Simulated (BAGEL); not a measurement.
# HCN (hydrogen cyanide) at HF/cc-pVTZ (density fitting with qzvpp-jkfit)

What is the vertical singlet–triplet gap of HCN (hydrogen cyanide) at HF/cc-pVTZ (density fitting with qzvpp-jkfit)? 

The results are computed with BAGEL 1.2.2.

3 further runs of the same task are left out: 3 set aside as unsound or not needed.

**Measured values to compare with.**

NIST CCCBDB quotes, for the gas: dipole moment 2.98 D.

The runs below are set against these values where they give the same quantity.

## Step 1: The structure to begin with

HCN has 3 atoms, charge 0, and is taken as a singlet. As SMILES, `C#N`. Geometry: relaxed at PBE0-D4/def2-TZVP.

Bond lengths: C1–N2 1.146 Å, C1–H3 1.069 Å. Angles: N2–C1–H3 180.0°.

## Step 2: The energy at HF/cc-pVTZ (density fitting with qzvpp-jkfit)

File hf.json:

```json
{ "bagel": [

{
  "title": "molecule",
  "basis": "cc-pvtz.json",
  "df_basis": "qzvpp-jkfit",
  "angstrom": true,
  "geometry": [
    { "atom": "C", "xyz": [   -0.005600,   -0.024400,   -0.005600 ] },
    { "atom": "N", "xyz": [    0.252000,    1.061000,    0.255200 ] },
    { "atom": "H", "xyz": [   -0.246400,   -1.036600,   -0.249500 ] }
  ]
},
{
  "title": "hf"
},
{
  "title": "print",
  "file": "orbitals.molden",
  "orbitals": true
}

]}
```

The basis set cc-pVTZ is read from a file made from the Basis Set Exchange's data (not shown).

Started as:

```sh
$ BAGEL_NUM_THREADS=1 BAGEL hf.json > hf.out
```

Standard output:

```text
* using 1 threads per process

  ===============================================================
  ===============================================================

  *** Geometry ***

  { "atom" : "C", "xyz" : [     -0.010582,     -0.046109,     -0.010582 ] },
  { "atom" : "N", "xyz" : [      0.476211,      2.004999,      0.482258 ] },
  { "atom" : "H", "xyz" : [     -0.465629,     -1.958890,     -0.471487 ] },

  Number of auxiliary basis functions:      170

  Since a DF basis is specified, we compute 2- and 3-index integrals:
    o Being stored without compression. Storage requirement is 0.007 GB

  Number of basis functions:       74
  Number of electrons      :       14

    * METHOD: MOLECULE                             0.03

  *** RHF ***

  === Nuclear Repulsion ===
    24.0441685740

      * DIIS with orbital gradients will be used.

  === RHF iteration (cc-pvtz.json) ===
      0        -92.82017172          0.02276136           0.00
      1        -92.86025993          0.01885825           0.00
      2        -92.90757022          0.00236956           0.00
      3        -92.90882262          0.00071052           0.00
      4        -92.90891847          0.00012414           0.00
      5        -92.90892551          0.00002888           0.00
      6        -92.90892579          0.00000392           0.00
      7        -92.90892580          0.00000199           0.00
      8        -92.90892580          0.00000017           0.00
      9        -92.90892580          0.00000002           0.00
     10        -92.90892580          0.00000001           0.00
    * SCF iteration converged.

    * Permanent dipole moment:
           (    0.288226,     1.213221,     0.291862) a.u.

    * METHOD: HF                                   0.09

    * METHOD: PRINT                                0.01

  ===============================================================
```

Wall time 0.28 s (1 thread of Arm Neoverse V2, shared host).

## Step 3: The triplet

File input.json:

```json
{ "bagel": [

{
  "title": "molecule",
  "basis": "cc-pvtz.json",
  "df_basis": "qzvpp-jkfit",
  "angstrom": true,
  "geometry": [
    { "atom": "C", "xyz": [   -0.005600,   -0.024400,   -0.005600 ] },
    { "atom": "N", "xyz": [    0.252000,    1.061000,    0.255200 ] },
    { "atom": "H", "xyz": [   -0.246400,   -1.036600,   -0.249500 ] }
  ]
},
{
  "title": "uhf",
  "nopen": 2
},
{
  "title": "print",
  "file": "orbitals.molden",
  "orbitals": true
}

]}
```

The basis set cc-pVTZ is read from a file made from the Basis Set Exchange's data (not shown).

Started as:

```sh
$ BAGEL_NUM_THREADS=1 BAGEL input.json > input.out
```

Standard output:

```text
* using 1 threads per process

  ===============================================================
  ===============================================================

  *** Geometry ***

  { "atom" : "C", "xyz" : [     -0.010582,     -0.046109,     -0.010582 ] },
  { "atom" : "N", "xyz" : [      0.476211,      2.004999,      0.482258 ] },
  { "atom" : "H", "xyz" : [     -0.465629,     -1.958890,     -0.471487 ] },

  Number of auxiliary basis functions:      170

  Since a DF basis is specified, we compute 2- and 3-index integrals:
    o Being stored without compression. Storage requirement is 0.007 GB

  Number of basis functions:       74
  Number of electrons      :       14

    * METHOD: MOLECULE                             0.03

  *** Open-shell HF ***

  === Nuclear Repulsion ===
    24.0441685740

      * DIIS with orbital gradients will be used.

  === UHF iteration (cc-pvtz.json) ===
      0        -92.65496837          0.02624170           0.01
      1        -92.69821974          0.01035738           0.01
      2        -92.70433146          0.00480801           0.01
      3        -92.70582705          0.00120437           0.01
      4        -92.70612524          0.00022979           0.01
      5        -92.70616088          0.00012264           0.01
      6        -92.70617314          0.00001906           0.01
      7        -92.70617410          0.00001264           0.01
      8        -92.70617472          0.00000818           0.01
      9        -92.70617506          0.00000502           0.01
     10        -92.70617518          0.00000362           0.01
     11        -92.70617528          0.00000163           0.01
     12        -92.70617530          0.00000059           0.01
     13        -92.70617530          0.00000011           0.01
     14        -92.70617530          0.00000005           0.01
     15        -92.70617530          0.00000004           0.01
     16        -92.70617530          0.00000003           0.01
     17        -92.70617530          0.00000002           0.01
     18        -92.70617530          0.00000001           0.01
     19        -92.70617530          0.00000001           0.01
    * SCF iteration converged.

    * S^2 (UHF) is 2.0178

    * Permanent dipole moment:
           (    0.221531,     0.931804,     0.224355) a.u.

    * METHOD: UHF                                  0.25

    * METHOD: PRINT                                0.01

  ===============================================================
```

It took 0.44 s on 1 thread of Arm Neoverse V2, shared host.

## Step 4: What came out

Level: HF/cc-pVTZ (density fitting with qzvpp-jkfit).

```
                                        quantity         value
                           singlet: total energy  -92.90893 Eh
                          singlet: dipole moment        3.26 D
                            singlet: HOMO energy     -13.55 eV
                            singlet: LUMO energy       3.86 eV
                          singlet: HOMO–LUMO gap      17.41 eV
                           triplet: total energy  -92.70618 Eh
                          triplet: dipole moment        2.50 D
                                   triplet: ⟨S²⟩         2.018
vertical energy of the triplet above the singlet      5.517 eV
```

**Reading.** At this shape the triplet lies 5.52 eV (532 kJ/mol) above the singlet. At HF/cc-pVTZ: Experiment gives 2.98 D for the dipole moment (NIST CCCBDB), so the computed value is 0.28 D (9 %) too high.
